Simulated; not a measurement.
According to the unnamed program at the LDA level (PAW), Sb2Pt in the cubic phase (Pa-3; Pt on 4a, Sb on 8c) relaxes to a = 6.421 Å. Pt has 6 nearest neighbours from 2.66 Å (octahedral); Sb has 4 nearest neighbours from 2.66 Å (tetrahedral). Against the elements it lies at -0.51 eV/atom, with no fitted shifts.

Electronic character: no gap, with almost no states at the Fermi level (zero-gap or semimetallic).

The bulk modulus is 127 GPa. The relaxed-ion elastic constants in GPa are C11 = 247, C12 = 67.6, C44 = 51.4. The elastic constants imply a Debye temperature near 286 K. The highest mode at Γ lies at 198 cm^-1.

Measured, for comparison: gap (eV) 0.11 [0 K or low temperature; as given in Y. Saeed, N. Singh, D. Parker et al., Journal of Applied Physics (2013), arXiv:1402.4256] against 0.00 (no spin–orbit coupling); a (Å) 6.440 [temperature not stated; as given in Y. Saeed, N. Singh, D. Parker et al., Journal of Applied Physics (2013), arXiv:1402.4256] against 6.421. The calculation is for a static lattice.

The LDA relaxation kept the symmetry of its start; of distortions, only those at the zone centre were tested. No spin polarisation was allowed. As this level gives no gap, shear constants depend on the k-mesh and smearing (Fermi–Dirac, 0.1 eV here). As this level gives no gap, phonon frequencies hold no LO–TO term and depend on the k-mesh and smearing (Fermi–Dirac, 0.1 eV here). The references are the lowest solids computed at this level, not always the standard phases. Spin–orbit coupling is left out wherever it is not named.

Potentials: the later of the program's two PAW sets.
